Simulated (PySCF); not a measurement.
PySCF input (PBE/def2-TZVPD):

```python
from pyscf import gto, scf, dft

mol = gto.M(
    atom='''
    C     1.27659452   -0.02760110    0.09410419
    C     0.00218561   -0.01387330   -0.35644002
    C    -1.27763778    0.03422327    0.07603588
    H     2.12482728   -0.07439412   -0.57723991
    H     1.49660155    0.00840905    1.16178151
    H    -2.11756425    0.02829160   -0.60725004
    H    -1.51071869    0.08120027    1.14050812
    ''',
    basis='def2-tzvpd',
    charge=0,
    spin=2,
    verbose=4,
)

mf = dft.UKS(mol, xc='pbe').density_fit(auxbasis='def2-universal-jkfit')
mf.grids.level = 3
mf.conv_tol = 1e-9
mf.max_cycle = 100
mf.max_memory = 1500
mf.kernel()
if not mf.converged:
    mf = mf.newton()
    mf.kernel(mf.make_rdm1())
for _ in range(2):
    mo, _, stable, _ = mf.stability(return_status=True)
    if stable:
        break
    mf.kernel(mf.make_rdm1(mo, mf.mo_occ))
mf.analyze()
```

Output:

```
PySCF version 2.14.0

[INPUT] verbose = 4
[INPUT] num. atoms = 7
[INPUT] num. electrons = 22
[INPUT] charge = 0
[INPUT] spin (= nelec alpha-beta = 2S) = 2
[INPUT] symmetry False subgroup None
[INPUT] Mole.unit = angstrom
[INPUT] Symbol           X                Y                Z      unit          X                Y                Z       unit  Magmom
[INPUT]  1 C      1.276594520000  -0.027601100000   0.094104190000 AA    2.412414014921  -0.052158519737   0.177831146274 Bohr   0.0
[INPUT]  2 C      0.002185610000  -0.013873300000  -0.356440020000 AA    0.004130204315  -0.026216737444  -0.673574017634 Bohr   0.0
[INPUT]  3 C     -1.277637780000   0.034223270000   0.076035880000 AA   -2.414385490597   0.064672607387   0.143686988840 Bohr   0.0
[INPUT]  4 H      2.124827280000  -0.074394120000  -0.577239910000 AA    4.015341621205  -0.140584512078  -1.090825338069 Bohr   0.0
[INPUT]  5 H      1.496601550000   0.008409050000   1.161781510000 AA    2.828167047100   0.015890801468   2.195448870484 Bohr   0.0
[INPUT]  6 H     -2.117564250000   0.028291600000  -0.607250040000 AA   -4.001616483670   0.053463375626  -1.147536264731 Bohr   0.0
[INPUT]  7 H     -1.510718690000   0.081200270000   1.140508120000 AA   -2.854844575362   0.153446271541   2.155247989643 Bohr   0.0

nuclear repulsion = 58.3823235845021
number of shells = 59
number of NR pGTOs = 200
number of NR cGTOs = 147
basis = def2-tzvpd
ecp = {}

******** <class 'pyscf.df.df_jk.DFUKS'> ********
method = DFUKS
initial guess = minao
damping factor = 0
level_shift factor = 0
DIIS = <class 'pyscf.scf.diis.CDIIS'>
diis_start_cycle = 1
diis_space = 8
diis_damp = 0
SCF conv_tol = 1e-09
SCF conv_tol_grad = None
SCF max_cycles = 100
direct_scf = False
number electrons alpha = 12  beta = 10
XC library pyscf.dft.libxc version 7.1.2
    S. Lehtola, C. Steigemann, M. J. T. Oliveira, and M. A. L. Marques,  SoftwareX 7, 1–5 (2018)
XC functionals = pbe
    J. P. Perdew, K. Burke, and M. Ernzerhof,  Phys. Rev. Lett. 77, 3865 (1996)
    J. P. Perdew, K. Burke, and M. Ernzerhof,  Phys. Rev. Lett. 78, 1396 (1997)
    J. P. Perdew, K. Burke, and M. Ernzerhof,  Phys. Rev. Lett. 77, 3865 (1996)
    J. P. Perdew, K. Burke, and M. Ernzerhof,  Phys. Rev. Lett. 78, 1396 (1997)
radial grids:
    Treutler-Ahlrichs [JCP 102, 346 (1995); DOI:10.1063/1.469408] (M4) radial grids

becke partition: Becke, JCP 88, 2547 (1988); DOI:10.1063/1.454033
pruning grids: <function nwchem_prune>
grids dens level: 3
symmetrized grids: False
atomic radii adjust function: <function treutler_atomic_radii_adjust>
small_rho_cutoff = 0
Set gradient conv threshold to 3.16228e-05
tot grids = 81592
init E= -116.583611363655
  alpha nocc = 12  HOMO = -0.204621216650168  LUMO = -0.0369271388150629
  beta  nocc = 10  HOMO = -0.350335571552126  LUMO = -0.221673067188396
[...]
  beta  nocc = 10  HOMO = -0.270912399411596  LUMO = -0.132476810382091
  HOMO = -0.184066286587  LUMO = -0.132476810382  gap/eV = 1.40382
Extra cycle  E= -116.460547754767  delta_E= 9.07e-10  |g|= 4.1e-05  |ddm|= 4.11e-05
converged SCF energy = -116.460547754767  <S^2> = 2.0068791  2S+1 = 3.0045825
uhf_internal: lowest eigs of H = [0.75252286 0.77159177 0.77551123]
<class 'pyscf.df.df_jk.DFUKS'> wavefunction is stable in the internal stability analysis
**** SCF Summaries ****
Total Energy =                        -116.460547754767475
Nuclear Repulsion Energy =              58.382323584502075
One-electron Energy =                 -270.786182681302535
Two-electron Energy =                   95.943311342032999
Two-electron Coulomb Energy =          113.458795467971868
DFT Exchange-Correlation Energy =      -17.515484125938872
HOMO-LUMO gap [eV] =                     1.403821151584145
**** MO energy ****
                             alpha | beta                alpha | beta
MO #1   energy= -9.91155671505055  | -9.90045645939652  occ= 1 | 1
MO #2   energy= -9.90346800202287  | -9.89580308571927  occ= 1 | 1
MO #3   energy= -9.90343678226833  | -9.89575979047654  occ= 1 | 1
MO #4   energy= -0.731033399774212 | -0.703748728317237 occ= 1 | 1
MO #5   energy= -0.63961201260031  | -0.616502661992023 occ= 1 | 1
MO #6   energy= -0.487111750338592 | -0.466903232094943 occ= 1 | 1
MO #7   energy= -0.422807714637485 | -0.402340466283476 occ= 1 | 1
MO #8   energy= -0.409413531242305 | -0.395437458366943 occ= 1 | 1
MO #9   energy= -0.370862957953712 | -0.359918831917259 occ= 1 | 1
MO #10  energy= -0.30378834307762  | -0.270912399411596 occ= 1 | 1
MO #11  energy= -0.185321820811609 | -0.132476810382091 occ= 1 | 0
MO #12  energy= -0.184066286587101 | -0.107001887521331 occ= 1 | 0
MO #13  energy= -0.00380581260117903 | 0.00647180104498794 occ= 0 | 0
MO #14  energy= -0.000139243228340343 | 0.0271912849844607 occ= 0 | 0
MO #15  energy= 0.0183488844472573 | 0.0299235589601687 occ= 0 | 0
MO #16  energy= 0.0345343051532595 | 0.0474716419026303 occ= 0 | 0
MO #17  energy= 0.0682316182291125 | 0.0773070801991495 occ= 0 | 0
MO #18  energy= 0.0709897961676721 | 0.0797473190846802 occ= 0 | 0
MO #19  energy= 0.0830043164566455 | 0.0945495424126081 occ= 0 | 0
MO #20  energy= 0.119637332540983  | 0.128603382530659  occ= 0 | 0
MO #21  energy= 0.127018779330628  | 0.138931875540016  occ= 0 | 0
MO #22  energy= 0.131618819823689  | 0.146985913318075  occ= 0 | 0
MO #23  energy= 0.13334837948368   | 0.154489021296748  occ= 0 | 0
MO #24  energy= 0.144029978718143  | 0.157798773107892  occ= 0 | 0
MO #25  energy= 0.146006030872845  | 0.15970379831099   occ= 0 | 0
MO #26  energy= 0.185560222479349  | 0.196336692104187  occ= 0 | 0
MO #27  energy= 0.19746941060019   | 0.211358497498494  occ= 0 | 0
MO #28  energy= 0.214349985538393  | 0.226870832241298  occ= 0 | 0
MO #29  energy= 0.226817510835985  | 0.238594976833653  occ= 0 | 0
MO #30  energy= 0.22798655437538   | 0.240331111266463  occ= 0 | 0
MO #31  energy= 0.229198269264787  | 0.240771023721373  occ= 0 | 0
MO #32  energy= 0.230904132589976  | 0.248956395940232  occ= 0 | 0
MO #33  energy= 0.251487092215727  | 0.262086276117781  occ= 0 | 0
MO #34  energy= 0.268614532981769  | 0.278081074469346  occ= 0 | 0
MO #35  energy= 0.273812970816035  | 0.290961652644057  occ= 0 | 0
MO #36  energy= 0.296922986065447  | 0.308650318099613  occ= 0 | 0
MO #37  energy= 0.300599760892799  | 0.313874280555847  occ= 0 | 0
MO #38  energy= 0.316431530693383  | 0.3292005839433    occ= 0 | 0
MO #39  energy= 0.32510654634496   | 0.336264132031114  occ= 0 | 0
MO #40  energy= 0.339216619367115  | 0.352296489749305  occ= 0 | 0
MO #41  energy= 0.351338038437235  | 0.362976490490802  occ= 0 | 0
MO #42  energy= 0.353785657618729  | 0.364290039668223  occ= 0 | 0
MO #43  energy= 0.364196973051019  | 0.374208646735808  occ= 0 | 0
MO #44  energy= 0.365249242354839  | 0.377433571593438  occ= 0 | 0
MO #45  energy= 0.397367209721999  | 0.411434086900503  occ= 0 | 0
MO #46  energy= 0.403229302327081  | 0.414876523288933  occ= 0 | 0
MO #47  energy= 0.404074000184614  | 0.422133554329578  occ= 0 | 0
MO #48  energy= 0.405380762851779  | 0.423013924838384  occ= 0 | 0
MO #49  energy= 0.440412125542678  | 0.452919188485878  occ= 0 | 0
MO #50  energy= 0.445636204865013  | 0.463380508619184  occ= 0 | 0
MO #51  energy= 0.446722093198005  | 0.465106432898314  occ= 0 | 0
MO #52  energy= 0.488670296391216  | 0.512481130303799  occ= 0 | 0
MO #53  energy= 0.511075152022229  | 0.524976372774076  occ= 0 | 0
MO #54  energy= 0.550139919892943  | 0.566280044457818  occ= 0 | 0
MO #55  energy= 0.563373419715972  | 0.577476576656661  occ= 0 | 0
MO #56  energy= 0.576428076225972  | 0.587950506600691  occ= 0 | 0
MO #57  energy= 0.621449828271594  | 0.633970856594299  occ= 0 | 0
MO #58  energy= 0.645762992010632  | 0.660488387742298  occ= 0 | 0
MO #59  energy= 0.653673673883372  | 0.668446510813815  occ= 0 | 0
MO #60  energy= 0.658696310419032  | 0.677659955704377  occ= 0 | 0
MO #61  energy= 0.670274369201246  | 0.686488534172039  occ= 0 | 0
MO #62  energy= 0.675860260851681  | 0.691782743967578  occ= 0 | 0
MO #63  energy= 0.696236130062341  | 0.722683117534969  occ= 0 | 0
MO #64  energy= 0.724728197906921  | 0.740290164316578  occ= 0 | 0
MO #65  energy= 0.726307419583292  | 0.74566525756974   occ= 0 | 0
MO #66  energy= 0.745676587085985  | 0.75980663866796   occ= 0 | 0
MO #67  energy= 0.765792520700804  | 0.789346642551529  occ= 0 | 0
MO #68  energy= 0.846953705948398  | 0.872326114917307  occ= 0 | 0
MO #69  energy= 0.880168576307206  | 0.903968362751289  occ= 0 | 0
MO #70  energy= 0.922240780971393  | 0.958332326907735  occ= 0 | 0
MO #71  energy= 0.939663396262271  | 0.961824354595787  occ= 0 | 0
MO #72  energy= 1.01719539071876   | 1.03738849344649   occ= 0 | 0
MO #73  energy= 1.0405059234921    | 1.06762099385017   occ= 0 | 0
MO #74  energy= 1.09216021014271   | 1.11206101863477   occ= 0 | 0
MO #75  energy= 1.12793423004147   | 1.14200561496754   occ= 0 | 0
MO #76  energy= 1.21470709072081   | 1.23539104844621   occ= 0 | 0
MO #77  energy= 1.22687012985216   | 1.2664031397719    occ= 0 | 0
MO #78  energy= 1.24099188119017   | 1.27149114355074   occ= 0 | 0
MO #79  energy= 1.36543820457626   | 1.39623853509965   occ= 0 | 0
MO #80  energy= 1.40354782811791   | 1.42498985714612   occ= 0 | 0
MO #81  energy= 1.50579422871024   | 1.52350355332461   occ= 0 | 0
MO #82  energy= 1.62999587072526   | 1.66913880121204   occ= 0 | 0
MO #83  energy= 1.64319747385043   | 1.67851217506703   occ= 0 | 0
MO #84  energy= 1.67143962393358   | 1.71556484343403   occ= 0 | 0
MO #85  energy= 1.70042849328178   | 1.71990470335722   occ= 0 | 0
MO #86  energy= 1.72947398154298   | 1.74875507966919   occ= 0 | 0
MO #87  energy= 1.75688164647673   | 1.76861527138889   occ= 0 | 0
MO #88  energy= 1.75878714809988   | 1.77802025442829   occ= 0 | 0
MO #89  energy= 1.81571930829537   | 1.84398994610247   occ= 0 | 0
MO #90  energy= 1.81689176512747   | 1.84788969953809   occ= 0 | 0
MO #91  energy= 1.87609129527867   | 1.89236880701523   occ= 0 | 0
MO #92  energy= 1.90726009945216   | 1.93098429102384   occ= 0 | 0
MO #93  energy= 1.92425700591997   | 1.94669618678013   occ= 0 | 0
MO #94  energy= 1.9685133455612    | 1.9949254080315    occ= 0 | 0
MO #95  energy= 1.99421874015467   | 2.01824277243278   occ= 0 | 0
MO #96  energy= 2.00130582139163   | 2.0185639674123    occ= 0 | 0
MO #97  energy= 2.04178662249743   | 2.06686741124753   occ= 0 | 0
MO #98  energy= 2.20541387675899   | 2.23022776954439   occ= 0 | 0
MO #99  energy= 2.27935708312425   | 2.31500905976116   occ= 0 | 0
MO #100 energy= 2.35388525200353   | 2.366656042526     occ= 0 | 0
MO #101 energy= 2.41972763598999   | 2.4482092178662    occ= 0 | 0
MO #102 energy= 2.43559744684679   | 2.46381239826115   occ= 0 | 0
MO #103 energy= 2.4921371377938    | 2.50756856051871   occ= 0 | 0
MO #104 energy= 2.5393454640562    | 2.55438119996646   occ= 0 | 0
```
